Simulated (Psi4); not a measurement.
**PH2 (SMILES [PH2]): a chain of runs**

Aim: a structure relaxation (doublet PH2, UCAM-B3LYP/6-31G*), then the energy (singlet [PH2]+, CAM-B3LYP/6-31G*), then a geometry optimisation (singlet [PH2]+, CAM-B3LYP/6-31G*), then a single-point energy (doublet PH2, UCAM-B3LYP/6-31G*) of H2P. 

The calculation is run with Psi4 1.11.

**Measured values to compare with.**

NIST CCCBDB quotes, for the gas: adiabatic ionisation energy 9.82 eV.

How close the calculation comes is told below.

## (1) Starting point

PH2 has 3 atoms, charge 0, and is taken as a doublet. As SMILES, `[PH2]`. Geometry: relaxed at GFN2-xTB. The run starts from this shape.

Bond lengths: P1–H2 1.392 Å, P1–H3 1.392 Å. Angles: H2–P1–H3 91.4°.

## (2) A structure relaxation at UCAM-B3LYP/6-31G(d) (density fitting, Cartesian functions) (run 1)

Contents of input.dat:

```
memory 1600 MB

molecule geom {
  0 2
  P      0.97220740    -0.57211458     0.47749600
  H      0.21072336     1.94142903     0.32582658
  H     -1.18293076    -1.36933334    -0.80332258
  units bohr
  symmetry c1
}

set globals {
  basis     6-31G*
  reference uks
}

e, wfn = optimize('cam-b3lyp', return_wfn=True)
```

On the command line:

```console
$ psi4 -i input.dat -o output.dat -n 1
```

output.dat:

```text
[...]
  Running in c1 symmetry.
[...]
  Nuclear repulsion =   11.669271140864288
[...]
  Multiplicity = 2
[...]
  Nalpha       = 9
  Nbeta        = 8
[...]
    Number of basis functions: 23
[...]
   @DF-UKS iter   1:  -342.46830423893948   -3.40318e-01   6.57001e-03 DIIS/ADIIS
[...]
   @DF-UKS iter   6:  -342.48636883284144   -5.11591e-13   4.06620e-09 DIIS
[...]
   @S^2 Observed:                7.539634494E-01
[...]
  @DF-UKS Final Energy:  -342.48636883284144
   => Energetics <=
    Nuclear Repulsion Energy =             11.4027354992977497
    One-Electron Energy =                -495.5053945671334077
    Two-Electron Energy =                 159.7738119446742076
    DFT Exchange-Correlation Energy =     -18.1575217096799797
    Empirical Dispersion Energy =           0.0000000000000000
    VV10 Nonlocal Energy =                  0.0000000000000000
    Total Energy =                       -342.4863688328414355
[...]
  -Total Gradient:
     Atom            X                  Y                   Z
    ------   -----------------  -----------------  -----------------
       1        0.000144873783    -0.000076917500     0.000000000000
       2       -0.000064686846     0.000050218724    -0.000000000000
       3       -0.000077869689     0.000025467924    -0.000000000000
[...]
    Final optimized geometry and variables:
    Molecular point group: c1
    Full point group: Cs
    Geometry (in Bohr), charge = 0, multiplicity = 2:
    P            0.101033436676    -0.053667032221     0.000000000000
    H           -0.645220466608     2.532806952343     0.000000000000
    H           -2.459867739595    -0.883443392182    -0.000000000000
    Psi4 run time: 0:00:05.58
[...]
```

The script printed:

```text
Optimizer: Optimization complete!
```

Wall time 6.6 s (1 thread of Intel Xeon Platinum 8488C (Sapphire Rapids), shared host); peak memory 0.27 GiB.

The path in brief:

| step | energy from the first frame kept (eV) | largest force (eV/Å) |
| --- | --- | --- |
| 0 | 0.0000 | 0.9692 |
| 1 | -0.0236 | 0.0423 |
| 2 | -0.0237 | 0.0084 |

After the run. Bond lengths: P1–H2 1.425 Å, P1–H3 1.425 Å. Angles: H2–P1–H3 91.9°.

## (3) The singlet cation: the energy at CAM-B3LYP/6-31G(d) (density fitting, Cartesian functions) (run 2)

Contents of job.py:

```python
import psi4

psi4.set_memory(1600000000)
psi4.set_num_threads(1)
psi4.core.set_output_file('psi4.out', False)

m = psi4.geometry("""
1 1
P      0.97390248    -0.57311236     0.47832937
H      0.20370870     2.00197775     0.32845519
H     -1.22802529    -1.39923637    -0.83154564
units au
symmetry c1
""")

energy_value = psi4.energy("cam-b3lyp/6-31G*")
print(f'cam-b3lyp/6-31G* energy: {energy_value:.10f} Eh')
for k, v in sorted(psi4.core.scalar_variables().items()):
    print(f'{k:45s} {v:18.10f}')
```

On the command line:

```console
$ python job.py
```

psi4.out:

```text
[...]
  Running in c1 symmetry.
[...]
  Nuclear repulsion =   11.402734283734276
[...]
  Multiplicity = 1
[...]
  Nalpha       = 8
  Nbeta        = 8
[...]
    Number of basis functions: 23
[...]
   @DF-RKS iter   1:  -342.11320830430020   -1.15650e-02   4.30185e-03 ADIIS/DIIS
[...]
   @DF-RKS iter   6:  -342.12182409952413   -2.10990e-08   3.96008e-07 DIIS
[...]
    Orbital Energies [Eh]
    ---------------------
    Doubly Occupied:
       1A    -77.549508     2A     -7.016675     3A     -5.187761
       4A     -5.174492     5A     -5.171090     6A     -1.027591
       7A     -0.756650     8A     -0.673295
[...]
  @DF-RKS Final Energy:  -342.12182409952413
   => Energetics <=
    Nuclear Repulsion Energy =             11.4027342837342758
    One-Electron Energy =                -489.5024657144260800
    Two-Electron Energy =                 153.9563817129688914
    DFT Exchange-Correlation Energy =     -17.9784743818012203
    Empirical Dispersion Energy =           0.0000000000000000
    VV10 Nonlocal Energy =                  0.0000000000000000
    Total Energy =                       -342.1218240995241331
[...]
 Multipole Moments:
 ------------------------------------------------------------------------------------
     Multipole            Electronic (a.u.)      Nuclear  (a.u.)        Total (a.u.)
 ------------------------------------------------------------------------------------
 L = 1.  Multiply by 2.5417464519 to convert [e a0] to [Debye]
 Dipole X            :          1.1288839           -1.5895860           -0.4607021
 Dipole Y            :         -0.5996425            0.8443587            0.2447162
 Dipole Z            :          0.0000000           -0.0000000            0.0000000
 Magnitude           :                                                    0.5216631
[...]
```

On the terminal:

```text
cam-b3lyp/6-31G* energy: -342.1218240995 Eh
CURRENT ENERGY                                   -342.1218240995
CURRENT REFERENCE ENERGY                         -342.1218240995
DD SOLVATION ENERGY                                 0.0000000000
DFT FUNCTIONAL TOTAL ENERGY                      -342.1218240995
DFT TOTAL ENERGY                                 -342.1218240995
DFT VV10 ENERGY                                     0.0000000000
DFT XC ENERGY                                     -17.9784743818
GRID ELECTRONS ALPHA                                8.0000013201
GRID ELECTRONS BETA                                 8.0000013201
GRID ELECTRONS TOTAL                               16.0000026402
NUCLEAR REPULSION ENERGY                           11.4027342837
ONE-ELECTRON ENERGY                              -489.5024657144
PCM POLARIZATION ENERGY                             0.0000000000
PE ENERGY                                           0.0000000000
SCF ITERATION ENERGY                             -342.1218240995
SCF ITERATIONS                                      6.0000000000
SCF TOTAL ENERGY                                 -342.1218240995
TWO-ELECTRON ENERGY                               153.9563817130
XC GRID RADIAL POINTS                              75.0000000000
XC GRID SPHERICAL POINTS                          302.0000000000
XC GRID TOTAL POINTS                            65305.0000000000
```

Wall time 2.1 s (1 thread of Intel Xeon Platinum 8488C (Sapphire Rapids), shared host); peak memory 0.24 GiB.

## (4) The singlet cation: a structure relaxation at CAM-B3LYP/6-31G(d) (density fitting, Cartesian functions) (run 3)

Contents of h2p.in:

```
memory 1600 mb

molecule {
  1 1
  P      0.515367    -0.303278     0.253121
  H      0.107798     1.059401     0.173811
  H     -0.649843    -0.740444    -0.440035
  units angstrom
  symmetry c1
}

set globals {
  reference rks
}

e, wfn = opt('cam-b3lyp/6-31G*', return_wfn=True)
```

On the command line:

```console
$ psi4 -n 1 h2p.in h2p.out
```

h2p.out:

```text
[...]
  Running in c1 symmetry.
[...]
  Nuclear repulsion =   11.402734278220480
[...]
  Multiplicity = 1
[...]
  Nalpha       = 8
  Nbeta        = 8
[...]
    Number of basis functions: 23
[...]
   @DF-RKS iter   1:  -342.11320827739485   -1.15650e-02   4.30185e-03 ADIIS/DIIS
[...]
   @DF-RKS iter   5:  -342.12183562390550   -4.54747e-13   3.18812e-09 DIIS
[...]
  @DF-RKS Final Energy:  -342.12183562390550
   => Energetics <=
    Nuclear Repulsion Energy =             11.4080285180098944
    One-Electron Energy =                -489.5128956812935144
    Two-Electron Energy =                 153.9618293038120669
    DFT Exchange-Correlation Energy =     -17.9787977644338994
    Empirical Dispersion Energy =           0.0000000000000000
    VV10 Nonlocal Energy =                  0.0000000000000000
    Total Energy =                       -342.1218356239054970
[...]
  -Total Gradient:
     Atom            X                  Y                   Z
    ------   -----------------  -----------------  -----------------
       1       -0.000008370405     0.000004448206    -0.000000000000
       2        0.000002255244    -0.000007777197    -0.000000000000
       3        0.000007704345     0.000002484847    -0.000000000000
[...]
    Final optimized geometry and variables:
    Molecular point group: c1
    Full point group: Cs
    Geometry (in Angstrom), charge = 1, multiplicity = 1:
    P            0.053128955758    -0.028221081424     0.000000000000
    H           -0.334010685689     1.341833468631    -0.000000000000
    H           -1.298816023568    -0.474507264757    -0.000000000000
    Psi4 run time: 0:00:03.84
[...]
```

On the terminal:

```text
Optimizer: Optimization complete!
```

Wall time 5.1 s (1 thread of Intel Xeon Platinum 8488C (Sapphire Rapids), shared host); peak memory 0.27 GiB.

Steps, from the record of the run:

| step | energy from the first frame kept (eV) | largest force (eV/Å) |
| --- | --- | --- |
| 0 | 0.0000 | 0.0763 |
| 1 | -0.0003 | 0.0062 |
| 2 | -0.0003 | 0.0005 |

After the run. Bond lengths: P1–H2 1.424 Å, P1–H3 1.424 Å. Angles: H2–P1–H3 92.5°.

## (5) A single-point energy at UCAM-B3LYP/6-31G(d) (density fitting, Cartesian functions) (run 4)

Contents of job.inp:

```
memory 1600 mb

molecule m {
  0 2
  P      0.97333179    -0.57277599     0.47804969
  H      0.21584830     2.00485391     0.33549631
  H     -1.22264713    -1.41242288    -0.82998283
  units bohr
}

set basis 6-31G*
set reference uks

energy('cam-b3lyp')
print_variables()
```

On the command line:

```console
$ psi4 job.inp job.out -n 1
```

job.out:

```text
[...]
  Running in cs symmetry.
[...]
  Nuclear repulsion =   11.408034156547382
[...]
  Multiplicity = 2
[...]
  Nalpha       = 9
  Nbeta        = 8
[...]
    Number of basis functions: 23
[...]
   @DF-UKS iter   1:  -342.46877554052065   -3.66766e-01   8.12136e-03 ADIIS/DIIS
[...]
   @DF-UKS iter   8:  -342.48635913165907   -2.33473e-09   2.25091e-07 DIIS
[...]
   @S^2 Observed:                7.539567604E-01
[...]
  @DF-UKS Final Energy:  -342.48635913165907
   => Energetics <=
    Nuclear Repulsion Energy =             11.4080341565473820
    One-Electron Energy =                -495.5160891201704771
    Two-Electron Energy =                 159.7795113564207554
    DFT Exchange-Correlation Energy =     -18.1578155244567157
    Empirical Dispersion Energy =           0.0000000000000000
    VV10 Nonlocal Energy =                  0.0000000000000000
    Total Energy =                       -342.4863591316590714
[...]
 Multipole Moments:
 ------------------------------------------------------------------------------------
     Multipole            Electronic (a.u.)      Nuclear  (a.u.)        Total (a.u.)
 ------------------------------------------------------------------------------------
 L = 1.  Multiply by 2.5417464519 to convert [e a0] to [Debye]
 Dipole X            :          1.2577788           -1.5796067           -0.3218279
 Dipole Y            :         -0.6681075            0.8390563            0.1709488
 Dipole Z            :          0.0000000            0.0000000            0.0000000
 Magnitude           :                                                    0.3644128
[...]
```

It took 2.6 s on 1 thread of Intel Xeon Platinum 8488C (Sapphire Rapids), shared host; peak memory 0.24 GiB.

## (6) What came out

```
                                                               quantity          value
                      run 1, UCAM-B3LYP/6-31G*: total energy at the end  -342.48637 Eh
                                run 1, UCAM-B3LYP/6-31G*: dipole moment         0.91 D
           run 1, UCAM-B3LYP/6-31G*: HOMO energy (highest over α and β)       -8.37 eV
            run 1, UCAM-B3LYP/6-31G*: LUMO energy (lowest over α and β)       -1.91 eV
                                         run 1, UCAM-B3LYP/6-31G*: ⟨S²⟩          0.754
                                    singlet cation, run 2: total energy  -342.12182 Eh
                                     singlet cation, run 2: HOMO energy      -18.32 eV
                                     singlet cation, run 2: LUMO energy      -11.42 eV
                                   singlet cation, run 2: HOMO–LUMO gap        6.90 eV
                         singlet cation, run 3: total energy at the end  -342.12184 Eh
                                     singlet cation, run 3: HOMO energy      -18.30 eV
                                     singlet cation, run 3: LUMO energy      -11.42 eV
                                   singlet cation, run 3: HOMO–LUMO gap        6.88 eV
                                 run 4, UCAM-B3LYP/6-31G*: total energy  -342.48636 Eh
                                run 4, UCAM-B3LYP/6-31G*: dipole moment         0.93 D
            run 4, UCAM-B3LYP/6-31G*: LUMO energy (lowest over α and β)       -1.90 eV
adiabatic ionisation energy (to the singlet cation, no zero-point term)       9.919 eV
```

**Reading.** The adiabatic ionisation energy (to the singlet cation, no zero-point term) is 9.92 eV (957 kJ/mol). The measured adiabatic value is 9.82 eV (NIST CCCBDB), which includes the change in zero-point energy. The optimisation (run 1, UCAM-B3LYP/6-31G*) took 3 steps and changed the energy by -0.024 eV. The optimisation (singlet cation, run 3) took 3 steps and changed the energy by -0.000 eV.
